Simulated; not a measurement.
# CH3BO: one molecule under many settings

How do the results and run time of CH3BO respond when the settings are drawn wide?

The runs use an electronic-structure code, Gaussian basis; the settings change from run to run.

1 further run of the same task is left out (it didn't finish).

## Step 1: The relaxed structure

The structure was relaxed beforehand with PBE0-D4 in a triple-zeta def2 set.

SMILES `B1CO1`, 6 atoms, charge 0, spin multiplicity 1.

Atoms are counted from 1 here; the program's logs count them from 0.

Bond lengths: B1–C2 1.510 Å, B1–O3 1.327 Å, B1–H4 1.183 Å, C2–O3 1.500 Å, C2–H5 1.086 Å, C2–H6 1.086 Å. Angles: C2–B1–O3 63.5°, C2–B1–H4 159.3°, O3–B1–H4 137.2°, B1–C2–O3 52.3°, B1–C2–H5 122.4°, B1–C2–H6 122.3°, O3–C2–H5 112.6°, O3–C2–H6 112.6°, H5–C2–H6 114.6°, B1–O3–C2 64.2°.

## Step 2: HSE06/pcseg-2

This run has atoms shaken by 0.08 Å, a grid of angular degree 23, D4 dispersion.

Input file in.yaml:

```yaml
crystal:
  periodic: [false, false, false]
  atoms:
    - {symbol: B, position_ang: [-0.629183, -0.505848, -0.375445]}
    - {symbol: C, position_ang: [0.591440, 0.062649, 0.402474]}
    - {symbol: O, position_ang: [-0.653577, 0.800035, 0.019940]}
    - {symbol: H, position_ang: [-1.427035, -1.093986, -0.880181]}
    - {symbol: H, position_ang: [1.543519, 0.324482, -0.328233]}
    - {symbol: H, position_ang: [0.718624, 0.171508, 1.564289]}
basis:
  gaussian: {orbitals: pcseg-2, final_grid: {core_spheres: 8, valence_spheres: 7, degree: 23}}
hamiltonian: {xc: {name: HSE06}, dispersion: d4}
output: {forces: true}
```

The run is started by

```sh
$ dft run in.yaml --threads 2 --pin off --events-out ev --progress --plain --max-ram 4352MiB
```

Log:

```text
Functional definition: HSE06
  name "HSE06"
  cite "Heyd, Scuseria & Ernzerhof, J. Chem. Phys. 118, 8207 (2003) doi:10.1063/1.1564060"
  cite "Krukau, Vydrov, Izmaylov & Scuseria, J. Chem. Phys. 125, 224106 (2006) doi:10.1063/1.2404663"
  cite "Heyd & Scuseria, J. Chem. Phys. 120, 7274 (2004) doi:10.1063/1.1668634"
  cite "Ernzerhof & Perdew, J. Chem. Phys. 109, 3313 (1998) doi:10.1063/1.476928"
  cite "Perdew, Burke & Ernzerhof, Phys. Rev. Lett. 77, 3865 (1996) doi:10.1103/PhysRevLett.77.3865"
  parent pbe
  parameter a = 0.25
  parameter omega = 0.11/bohr
  # The whole range is PBE's own exchange, as in plane waves. The composition of these papers is wPBEh.
  exchange = pbe_x - a*pbe_x_sr(omega) + a*exact_x_sr(omega)
  correlation = pbe_c
648 factors; their error is unknown
57 factors; integrals over basis functions are off by at most 6.1e-7 eV
mean field evaluation 1: about -3800.0476 eV, gradient 4.6e1 eV
mean field evaluation 2: about -3790.2744 eV, gradient 8.3e1 eV
mean field evaluation 4: about -3804.5983 eV, gradient 4.8e0 eV
mean field evaluation 8: about -3804.6502 eV, gradient 2.5e-1 eV
mean field evaluation 16: about -3804.6425 eV, gradient 7.4e-5 eV
mean field -3804.64252669 eV, -139.8180339766 hartree, gradient 2.3e-5 eV, S^2 0.000000; 0 other end points of the search recorded, 0 dependent functions left out
the calculation of the forces begins
reference -3804.64256756 eV, -139.8180354786 hartree; 11, 11 occupied and 121, 121 virtual orbitals, 648 factors
Total energy: -3804.68924150 eV, -139.8197507140 hartree
Atom 0 at    -0.629183    -0.505848    -0.375445 Å, force     1.479945     3.076055     2.661588 eV/Å
Atom 1 at     0.591440     0.062649     0.402474 Å, force     1.281831     0.662611    -0.495590 eV/Å
Atom 2 at    -0.653577     0.800035     0.019940 Å, force     0.529851    -1.193035    -0.918579 eV/Å
Atom 3 at    -1.427035    -1.093986    -0.880181 Å, force    -1.175948    -1.493281    -1.075695 eV/Å
Atom 4 at     1.543519     0.324482    -0.328233 Å, force    -2.254472    -0.335359     2.326004 eV/Å
Atom 5 at     0.718624     0.171508     1.564289 Å, force     0.138793    -0.716991    -2.497729 eV/Å
Dipole moment:     0.127698    -0.227354    -0.025446 e Å
```

Run time: 1.1 s. Hardware: 2 threads of Arm Neoverse V1, shared host.

Largest force 4.329 eV/Å, dipole 1.26 D.

## Step 3: wB97X/cc-pVTZ

Options: unrestricted orbitals.

Input file in.yaml:

```yaml
crystal:
  periodic: [false, false, false]
  atoms:
    - {symbol: B, position_ang: [-0.656446, -0.423098, -0.388629]}
    - {symbol: C, position_ang: [0.579005, 0.136266, 0.275477]}
    - {symbol: O, position_ang: [-0.667589, 0.874741, -0.112406]}
    - {symbol: H, position_ang: [-1.387243, -1.212977, -0.880932]}
    - {symbol: H, position_ang: [1.447989, 0.458468, -0.290843]}
    - {symbol: H, position_ang: [0.726384, 0.102602, 1.351034]}
basis:
  gaussian: {orbitals: cc-pVTZ}
magnetization: {spin_polarized: true, initial_magnetization: 0}
hamiltonian: {xc: {name: wB97X}}
```

Launched as before.

Log:

```text
Functional definition: wB97X
  name "wB97X"
  cite "Chai & Head-Gordon, J. Chem. Phys. 128, 084106 (2008) doi:10.1063/1.2834918"
  cite "Becke, J. Chem. Phys. 107, 8554 (1997) doi:10.1063/1.475007"
  parameter omega = 0.3/bohr
  parameter cx = 0.157706
  parameter cx1 = 0.726479
  parameter cx2 = 1.04760
  parameter cx3 = -5.70635
  parameter cx4 = 13.2794
  parameter css1 = -4.33879
  parameter css2 = 18.2308
  parameter css3 = -31.7430
  parameter css4 = 17.2901
  parameter cos1 = 2.37031
  parameter cos2 = -11.3995
  parameter cos3 = 6.58405
  parameter cos4 = -3.78132
  # The coefficients of nought are those of the uniform gas.
  exchange = spin_sum(e_x_unif_sr(omega)*poly(b97_u_x, 1 - cx, cx1, cx2, cx3, cx4)) + cx*exact_x_sr(omega)
      + exact_x_lr(omega)
  correlation = spin_sum(e_c_pw_same_spin*poly(b97_u_same, 1, css1, css2, css3, css4))
      + integral(e_c_pw_opposite_spin*poly(b97_u_opposite, 1, cos1, cos2, cos3, cos4))
723 factors; their error is unknown
168 factors; integrals over basis functions are off by at most 9.6e-6 eV
mean field evaluation 1: about -3805.8728 eV, gradient 2.9e1 eV
mean field evaluation 2: about -3805.3536 eV, gradient 3.4e1 eV
mean field evaluation 4: about -3808.9515 eV, gradient 1.3e0 eV
mean field evaluation 8: about -3808.9460 eV, gradient 2.5e-1 eV
mean field evaluation 16: about -3808.9462 eV, gradient 3.6e-5 eV
mean field -3808.94621865 eV, -139.9761917391 hartree, gradient 3.6e-5 eV, S^2 0.000000; 0 other end points of the search recorded, 0 dependent functions left out
reference -3808.94619188 eV, -139.9761907552 hartree; 11, 11 occupied and 121, 121 virtual orbitals, 723 factors
Total energy: -3808.94619188 eV, -139.9761907552 hartree
```

Run time: 5.5 s. Hardware: 2 threads of Arm Neoverse V1, shared host.

⟨S²⟩ 0.000.

## Step 4: MP2/def2-TZVP

Options: unrestricted orbitals, finite nuclei, high accuracy, the search for lower states set to off.

in.yaml: that of step 3 with these lines changed.

```diff
@@ -10,4 +10,7 @@
 basis:
-  gaussian: {orbitals: cc-pVTZ}
+  gaussian: {orbitals: def2-TZVP, nuclear_model: gaussian}
 magnetization: {spin_polarized: true, initial_magnetization: 0}
-hamiltonian: {xc: {name: wB97X}}
+hamiltonian: {xc: {name: HF}}
+correlation: {method: mp2}
+accuracy: high
+scf: {lower_state_search: off}
```

Same command.

Log:

```text
Functional definition: HF
  name "HF"
  cite "Fock, Z. Phys. 61, 126 (1930) doi:10.1007/BF01340294"
  parent pbe
  exchange = exact_x
  correlation = 0
these checks for a lower state are left out or cut short: stability, starts, cluster_reference, orbital_swaps, neighbouring_geometries, increment
1972 factors; integrals over basis functions are off by at most 3.6e-9 eV
mean field evaluation 1: about -3785.2000 eV, gradient 2.3e1 eV
mean field evaluation 2: about -3785.2022 eV, gradient 2.3e1 eV
mean field evaluation 4: about -3787.5996 eV, gradient 2.6e0 eV
mean field evaluation 8: about -3787.6382 eV, gradient 1.6e-4 eV
mean field -3787.63823013 eV, -139.1931376040 hartree, gradient 2.8e-8 eV, S^2 0.000000; 0 other end points of the search recorded, 0 dependent functions left out
3 core orbitals not correlated: weight in the atoms' cores, before any rotation towards them, 1.000 or more for the frozen orbitals, at most 0.000 for the correlated occupied ones
reference -3787.63823013 eV, -139.1931376040 hartree; 8, 8 occupied and 100, 100 virtual orbitals, 1972 factors
second order -13.37467121 eV of doubles, -0.00000000 eV of singles
Total energy: -3801.01290134 eV, -139.6846477052 hartree
Checks for a lower state left out: stability, starts, cluster_reference, orbital_swaps, neighbouring_geometries, increment
```

Wall time 2 s (2 threads of Arm Neoverse V1, shared host).

⟨S²⟩ 0.000.

## Step 5: wB97/x2c-TZVPPall

in.yaml: that of step 4 with these lines changed.

```diff
@@ -10,7 +10,3 @@
 basis:
-  gaussian: {orbitals: def2-TZVP, nuclear_model: gaussian}
-magnetization: {spin_polarized: true, initial_magnetization: 0}
-hamiltonian: {xc: {name: HF}}
-correlation: {method: mp2}
-accuracy: high
-scf: {lower_state_search: off}
+  gaussian: {orbitals: x2c-TZVPPall}
+hamiltonian: {xc: {name: wB97}}
```

Same command.

Log:

```text
Functional definition: wB97
  name "wB97"
  cite "Chai & Head-Gordon, J. Chem. Phys. 128, 084106 (2008) doi:10.1063/1.2834918"
  cite "Becke, J. Chem. Phys. 107, 8554 (1997) doi:10.1063/1.475007"
  parameter omega = 0.4/bohr
  parameter cx1 = 1.13116
  parameter cx2 = -2.74915
  parameter cx3 = 12.0900
  parameter cx4 = -5.71642
  parameter css1 = -2.55352
  parameter css2 = 11.8926
  parameter css3 = -26.9452
  parameter css4 = 17.0927
  parameter cos1 = 3.99051
  parameter cos2 = -17.0066
  parameter cos3 = 1.07292
  parameter cos4 = 8.88211
  # The coefficients of nought are those of the uniform gas.
  exchange = spin_sum(e_x_unif_sr(omega)*poly(b97_u_x, 1, cx1, cx2, cx3, cx4)) + exact_x_lr(omega)
  correlation = spin_sum(e_c_pw_same_spin*poly(b97_u_same, 1, css1, css2, css3, css4))
      + integral(e_c_pw_opposite_spin*poly(b97_u_opposite, 1, cos1, cos2, cos3, cos4))
678 factors; their error is unknown
229 factors; integrals over basis functions are off by at most 2.6e-5 eV
mean field evaluation 1: about -3808.2489 eV, gradient 4.1e1 eV
mean field evaluation 2: about -3807.8793 eV, gradient 4.7e1 eV
mean field evaluation 4: about -3811.4403 eV, gradient 1.9e0 eV
mean field evaluation 8: about -3811.4501 eV, gradient 6.0e-2 eV
mean field evaluation 16: about -3811.4332 eV, gradient 3.8e-5 eV
mean field -3811.43320923 eV, -140.0675869569 hartree, gradient 3.9e-5 eV, S^2 0.000000; 0 other end points of the search recorded, 0 dependent functions left out
reference -3811.43319994 eV, -140.0675866155 hartree; 11, 11 occupied and 124, 124 virtual orbitals, 678 factors
Total energy: -3811.43319994 eV, -140.0675866155 hartree
Relativity: scalar
```

Run time: 2.8 s. Hardware: 2 threads of Arm Neoverse V1, shared host.

## Step 6: wB97X/aug-pcseg-2

This run has multiplicity 3.

in.yaml: that of step 5 with these lines changed.

```diff
@@ -10,3 +10,5 @@
 basis:
-  gaussian: {orbitals: x2c-TZVPPall}
-hamiltonian: {xc: {name: wB97}}
+  gaussian: {orbitals: aug-pcseg-2}
+magnetization: {spin_polarized: true, initial_magnetization: 2}
+hamiltonian: {xc: {name: wB97X}}
+output: {forces: true}
```

Same command.

Log:

```text
Functional definition: wB97X
  name "wB97X"
  cite "Chai & Head-Gordon, J. Chem. Phys. 128, 084106 (2008) doi:10.1063/1.2834918"
  cite "Becke, J. Chem. Phys. 107, 8554 (1997) doi:10.1063/1.475007"
  parameter omega = 0.3/bohr
  parameter cx = 0.157706
  parameter cx1 = 0.726479
  parameter cx2 = 1.04760
  parameter cx3 = -5.70635
  parameter cx4 = 13.2794
  parameter css1 = -4.33879
  parameter css2 = 18.2308
  parameter css3 = -31.7430
  parameter css4 = 17.2901
  parameter cos1 = 2.37031
  parameter cos2 = -11.3995
  parameter cos3 = 6.58405
  parameter cos4 = -3.78132
  # The coefficients of nought are those of the uniform gas.
  exchange = spin_sum(e_x_unif_sr(omega)*poly(b97_u_x, 1 - cx, cx1, cx2, cx3, cx4)) + cx*exact_x_sr(omega)
      + exact_x_lr(omega)
  correlation = spin_sum(e_c_pw_same_spin*poly(b97_u_same, 1, css1, css2, css3, css4))
      + integral(e_c_pw_opposite_spin*poly(b97_u_opposite, 1, cos1, cos2, cos3, cos4))
778 factors; their error is unknown
397 factors; integrals over basis functions are off by at most 2.9e-5 eV
mean field evaluation 1: about -3796.2266 eV, gradient 3.7e1 eV
mean field evaluation 2: about -3789.8491 eV, gradient 5.7e1 eV
mean field evaluation 4: about -3801.8140 eV, gradient 2.8e0 eV
mean field evaluation 8: about -3801.8797 eV, gradient 1.5e-1 eV
mean field evaluation 16: about -3801.8648 eV, gradient 3.3e-2 eV
mean field evaluation 32: about -3801.8651 eV, gradient 1.1e-4 eV
mean field -3803.52257066 eV, -139.7768763514 hartree, gradient 2.6e-5 eV, S^2 2.007315; 2 other end points of the search recorded, 0 dependent functions left out
the calculation of the forces begins
reference -3803.52254866 eV, -139.7768755430 hartree; 12, 10 occupied and 195, 197 virtual orbitals, 778 factors
Total energy: -3803.52254866 eV, -139.7768755430 hartree
Atom 0 at    -0.656446    -0.423098    -0.388629 Å, force    -5.216728    -4.497085    -3.265934 eV/Å
Atom 1 at     0.579005     0.136266     0.275477 Å, force     1.560487     4.307355     1.618670 eV/Å
Atom 2 at    -0.667589     0.874741    -0.112406 Å, force     2.985134     1.562227     1.649883 eV/Å
Atom 3 at    -1.387243    -1.212977    -0.880932 Å, force     0.670825    -0.527918     0.180272 eV/Å
Atom 4 at     1.447989     0.458468    -0.290843 Å, force     0.083669    -0.380898    -0.281310 eV/Å
Atom 5 at     0.726384     0.102602     1.351034 Å, force    -0.083387    -0.463681     0.098420 eV/Å
Dipole moment:     0.526212     0.096508     0.252159 e Å
```

Wall time 33 s (2 threads of Arm Neoverse V1, shared host); peak memory 0.69 GiB.

Largest force 7.623 eV/Å, dipole 2.84 D, ⟨S²⟩ 2.007.

(Continued in part 2 of 2.)
